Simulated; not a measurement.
# Property card for Au

Au:
```cif
data_Au4
_chemical_formula_sum 'Au4'
_space_group_name_H-M_alt 'Fm-3m'
_space_group_IT_number 225
_space_group_name_Hall '-F 4 2 3'
_cell_length_a 4.04632
_cell_length_b 4.04632
_cell_length_c 4.04632
_cell_angle_alpha 90.000
_cell_angle_beta 90.000
_cell_angle_gamma 90.000
loop_
_atom_site_label
_atom_site_type_symbol
_atom_site_symmetry_multiplicity
_atom_site_Wyckoff_symbol
_atom_site_fract_x
_atom_site_fract_y
_atom_site_fract_z
_atom_site_occupancy
Au1 Au 4 a 0.00000 0.00000 0.00000 1
```
(The calculation used a cell of 1 atom; values per cell refer to that cell.)

Space group Fm-3m (No. 225), fcc (Cu type); conventional cell a = b = c = 4.0463 Å, α = β = γ = 90.00°.

Method: LDA in a plane-wave PAW code. The cell and atoms are relaxed at this level. Other levels are named where they apply.

### Cell and energy

```yaml
volume_per_atom: 16.56 Å³
density: 19.75 g/cm³
```

### Electronic structure

```yaml
electronic_character: metallic (no gap)
Density of states at the Fermi level: 0.28 states/eV per atom (mean over ±0.08 eV)
```

### Mechanics

```yaml
Bulk modulus (Birch–Murnaghan fit): 1930 kbar
Pressure derivative B′: 5.8
Elastic constants (relaxed ions, GPa): C11 = 214, C12 = 186, C44 = 37.6
mechanical_stability: stable (all eigenvalues of C positive)
hill_bulk_and_shear_moduli: 195 and 25.4 GPa
Young's modulus: 72.9 GPa
Poisson's ratio: 0.44
debye_temperature_from_the_elastic_constants: 151 K
```

Measured values beside these (the calculation is for a static lattice, so differences also hold thermal and zero-point effects unless the basis says static lattice):

| quantity | measured | LDA | basis and source |
|---|---|---|---|
| a (Å) | 4.062 | 4.046 | static lattice; 0 K; static lattice: zero-point anharmonic expansion removed; as given in Daniel Mejia-Rodriguez, S. B. Trickey, Physical review. B. (2018), arXiv:1807.09216 |
| B₀ (GPa) | 182 | 193 | static lattice; 0 K; 0 K value with the zero-point phonon effect removed; as given in Daniel Mejia-Rodriguez, S. B. Trickey, Physical review. B. (2018), arXiv:1807.09216 |
| C11 (GPa) | 202 | 214 | 0 K or low temperature; 0 K; extrapolated to 0 K; zero-point effects included; as given in Cristiano Malica, Andrea Dal Corso, Journal of Physics Condensed Matter (2021), arXiv:2109.00459 |
| C12 (GPa) | 170 | 186 | 0 K or low temperature; 0 K; extrapolated to 0 K; zero-point effects included; as given in Cristiano Malica, Andrea Dal Corso, Journal of Physics Condensed Matter (2021), arXiv:2109.00459 |
| C44 (GPa) | 45.4 | 37.6 | 0 K or low temperature; 0 K; extrapolated to 0 K; zero-point effects included; as given in Cristiano Malica, Andrea Dal Corso, Journal of Physics Condensed Matter (2021), arXiv:2109.00459 |

The LDA relaxation kept the symmetry of its start. As this level gives no gap, shear constants depend on the k-mesh and smearing (Fermi–Dirac, 0.1 eV here). Spin–orbit coupling is left out wherever it is not named.

Potentials: the later of the program's two PAW sets.
